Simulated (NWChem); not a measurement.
**HF (hydrogen fluoride) at M06-2X/cc-pVTZ**

What is the vertical singlet–triplet gap of HF (hydrogen fluoride) at M06-2X/cc-pVTZ? 

The calculation is run with NWChem 7.3.0.

1 further run of the same task is left out (set aside as unsound or not needed).

**What was measured.**

NIST CCCBDB quotes, for the gas: dipole moment 1.82 D.

The runs below are set against these values where they give the same quantity.

## Step 1: The structure to begin with

HF: 2 atoms, total charge 0, spin state singlet. As SMILES, `F`. The coordinates come from a PBE0-D4/def2-TZVP relaxation.

Bond lengths: F1–H2 0.920 Å.

## Step 2: Energy and gradient at M06-2X/cc-pVTZ

Input file run.py:

```python
from ase import Atoms
from ase.calculators.nwchem import NWChem

molecule = Atoms(['F', 'H'], positions=[
    [-0.390000, 0.144600, -0.196400],
    [0.390000, -0.144600, 0.196400],
])

calc = NWChem(
    label='calc',
    theory='dft',
    memory='2200 mb',
    basis='cc-pVTZ',
    basispar='spherical bse',
    dft={'xc': 'm06-2x', 'mult': '1', 'grid': 'xfine', 'convergence': 'energy 1e-08', 'iterations': '100', 'mulliken': None},
)
molecule.calc = calc

forces = molecule.get_forces()
print(f"energy = {molecule.get_potential_energy():.6f} eV")
print("forces (eV/A):")
for s, f in zip(molecule.symbols, forces):
    print(f"{s:2s} {f[0]:10.5f} {f[1]:10.5f} {f[2]:10.5f}")
print("dipole (e A):", molecule.get_dipole_moment().round(4))
```

Launch:

```bash
$ export ASE_NWCHEM_COMMAND="nwchem PREFIX.nwi > PREFIX.nwo"
$ python run.py
```

Standard output:

```text
energy = -2733.339977 eV
forces (eV/A):
F     0.07554   -0.02803    0.03805
H    -0.07554    0.02803   -0.03805
dipole (e A): [ 0.3312 -0.1228  0.1668]
```

The calculator wrote calc.nwi:

```
title "calc"

permanent_dir calc

scratch_dir calc

start calc

geometry units angstrom nocenter noautosym noautoz
  F  -3.9000000000000001e-01 1.4460000000000001e-01 -1.9639999999999999e-01
  H  3.9000000000000001e-01 -1.4460000000000001e-01 1.9639999999999999e-01
end

memory 2200 mb

basis spherical bse noprint
   * library cc-pVTZ
end

dft
  xc m06-2x
  mult 1
  grid xfine
  convergence energy 1e-08
  iterations 100
  mulliken
end

task dft gradient
```

calc.nwo, shortened:

```text
[...]
      One electron energy =     -150.548080110091
[... 1 line left out ...]
    Exchange-Corr. energy =      -10.807530172978
[... 6 lines left out ...]
                       DFT Final Molecular Orbital Analysis
[... 384 lines left out ...]
          Convergence on density requested:  1.00D-05
[...]
  wavefunction    = closed shell
                         DFT ENERGY GRADIENTS
    atom               coordinates                        gradient
                 x          y          z           x          y          z
   1 F      -0.736993   0.273254  -0.371142   -0.001469   0.000545  -0.000740
   2 H       0.736993  -0.273254   0.371142    0.001469  -0.000545   0.000740
[...]
```

It took 5.1 s on 1 thread of Intel Xeon Platinum 8375C at 2.90GHz (Ice Lake), shared host; peak memory 0.12 GiB.

## Step 3: The triplet: a single-point energy at UM06-2X/cc-pVTZ

Input file work.xyz:

```xyz
2
FH M06-2X
F     -0.390000     0.144600    -0.196400
H      0.390000    -0.144600     0.196400
```

Input file run.py:

```python
from ase.io import read
from ase.calculators.nwchem import NWChem

atoms = read('work.xyz')

calc = NWChem(
    label='work',
    theory='dft',
    memory='2200 mb',
    basis='cc-pVTZ',
    basispar='spherical bse',
    dft={'xc': 'm06-2x', 'mult': '3', 'grid': 'xfine', 'convergence': 'energy 1e-08', 'iterations': '100', 'mulliken': None},
    task='energy',
)
atoms.calc = calc

print(f"energy = {atoms.get_potential_energy():.6f} eV")
```

Launch:

```bash
$ export ASE_NWCHEM_COMMAND="nwchem PREFIX.nwi > PREFIX.nwo"
$ python run.py
```

Standard output:

```text
energy = -2722.942279 eV
```

The calculator wrote work.nwi:

```
title "work"

permanent_dir work

scratch_dir work

start work

geometry units angstrom nocenter noautosym noautoz
  F  -3.9000000000000001e-01 1.4460000000000001e-01 -1.9639999999999999e-01
  H  3.9000000000000001e-01 -1.4460000000000001e-01 1.9639999999999999e-01
end

memory 2200 mb

basis spherical bse noprint
   * library cc-pVTZ
end

dft
  xc m06-2x
  mult 3
  grid xfine
  convergence energy 1e-08
  iterations 100
  mulliken
end

task dft energy
```

work.nwo:

```text
Northwest Computational Chemistry Package (NWChem) 7.3.0
             --------------------------------------------------------

           Job information
           ---------------

    nwchem branch   = 7.3.0
    use scalapack   = T
    input           = work.nwi
    prefix          = work.
    data base       = work/work.db
    status          = startup
    nproc           =        1

           Memory information
           ------------------

    heap     =     72089598 doubles =      550.0 Mbytes
    stack    =     72089595 doubles =      550.0 Mbytes
    global   =    144179200 doubles =     1100.0 Mbytes (distinct from heap & stack)
    total    =    288358393 doubles =     2200.0 Mbytes
    verify   = yes
    hardfail = no

           Directory information
           ---------------------

  0 permanent = work
  0 scratch   = work

                                NWChem Input Module
                                -------------------

                                       work
                                       ----

 Scaling coordinates for geometry "geometry" by  1.889725989
 (inverse scale =  0.529177249)

                             Geometry "geometry" -> ""
                             -------------------------

 Output coordinates in angstroms (scale by  1.889725989 to convert to a.u.)

  No.       Tag          Charge          X              Y              Z
 ---- ---------------- ---------- -------------- -------------- --------------
    1 F                    9.0000    -0.39000000     0.14460000    -0.19640000
    2 H                    1.0000     0.39000000    -0.14460000     0.19640000

      Atomic Mass
      -----------

      F                 18.998400
      H                  1.007825

 Effective nuclear repulsion energy (a.u.)       5.1769526860

            Nuclear Dipole moment (a.u.)
[... 38 lines left out ...]
  convergence criterion.
[... 16 lines left out ...]
          Convergence on density requested:  1.00D-05
[... 20 lines left out ...]
          Spatial weights used:  Erf1
[... 3 lines left out ...]
          Convergence aids based upon iterative change in
[... 77 lines left out ...]
         Total DFT energy =     -100.066283900352
[... 1 line left out ...]
           Coulomb energy =       53.431190871849
[... 1 line left out ...]
 Nuclear repulsion energy =        5.176952686031
[... 333 lines left out ...]
                     DFT Final Beta Molecular Orbital Analysis
[... 352 lines left out ...]
     ------------------------------------------
      Spin Density - Lowdin Population Analysis
     ------------------------------------------

    Atom       Charge   Shell Charges
 -----------   ------   -------------------------------------------------------
    1 F    9     1.05  -0.00  0.02  0.03 -0.01  0.38  0.45  0.16  0.00  0.01  0.00
    2 H    1     0.95   0.02  0.09  0.62  0.03  0.14  0.04

   alpha - beta orbital overlaps
   -----------------------------

   alpha      1      2      3      4      5      6      7      8      9     10
    beta      1      2      3      5      4      6      7      8      9     10
 overlap   1.000  0.999  1.000  0.989  1.000  0.998  0.993  0.996  0.985  0.998

   alpha     11     12     13     14     15     16     17     18     19     20
    beta     11     12     13     14     16     15     17     18     19     20
 overlap   0.992  0.998  0.953  0.953  0.992  1.000  0.990  0.999  1.000  0.999

   alpha     21     22     23     24     25     26     27     28     29     30
    beta     21     22     23     24     25     27     26     28     30     29
 overlap   1.000  1.000  0.999  0.999  0.999  0.997  0.999  1.000  0.997  1.000

   alpha     31     32     33     34     35     36     37     38     39     40
    beta     31     33     32     34     35     37     36     38     40     39
 overlap   1.000  1.000  1.000  1.000  1.000  0.999  1.000  1.000  0.997  1.000

   alpha     41     42     43     44
    beta     42     41     43     44
 overlap   0.999  1.000  0.997  1.000

     --------------------------
     Expectation value of S2:
     --------------------------
      <S2> =      2.0017 (Exact =     2.0000)

 center of mass
 --------------
 x =  -0.66274024 y =   0.24572369 z =  -0.33374919

 moments of inertia (a.u.)
 ------------------
           0.813169549432           0.770952406717          -1.047130378142
           0.770952406717           2.606656335921           0.388243724819
          -1.047130378142           0.388243724819           2.365177648086

     Multipole analysis of the density
     ---------------------------------

     L   x y z        total         alpha         beta         nuclear
     -   - - -        -----         -----         ----         -------
     0   0 0 0     -0.000000     -6.000000     -4.000000     10.000000

     1   1 0 0     -0.772046      2.404690      2.719209     -5.895945
[... 8 lines of this table left out ...]
     2   0 0 2     -5.756185     -5.061779     -2.071870      1.377465

 Task  times  cpu:       10.8s     wall:       10.8s
 Total times  cpu:       10.9s     wall:       10.9s
```

Run time: 12 s. Hardware: 1 thread of Intel Xeon Platinum 8375C at 2.90GHz (Ice Lake), shared host; peak memory 0.11 GiB.

## Step 4: Outcome

At M06-2X/cc-pVTZ:

| quantity | value |
| --- | --- |
| singlet: total energy | -100.44839 Eh |
| singlet: dipole moment | 1.88 D |
| singlet: HOMO energy | -13.82 eV |
| singlet: LUMO energy | 1.63 eV |
| singlet: HOMO–LUMO gap | 15.45 eV |
| singlet: largest force on an atom | 0.089 eV/Å |
| triplet: total energy | -100.06628 Eh |
| triplet: dipole moment | 2.31 D |
| triplet: HOMO energy (highest over α and β) | -3.85 eV |
| triplet: ⟨S²⟩ | 2.002 |
| vertical energy of the triplet above the singlet | 10.398 eV |

What this shows: At this shape the triplet lies 10.40 eV (1003 kJ/mol) above the singlet. At M06-2X/cc-pVTZ: Experiment gives 1.82 D for the dipole moment (NIST CCCBDB), so the computed value is 0.06 D (3 %) too high.
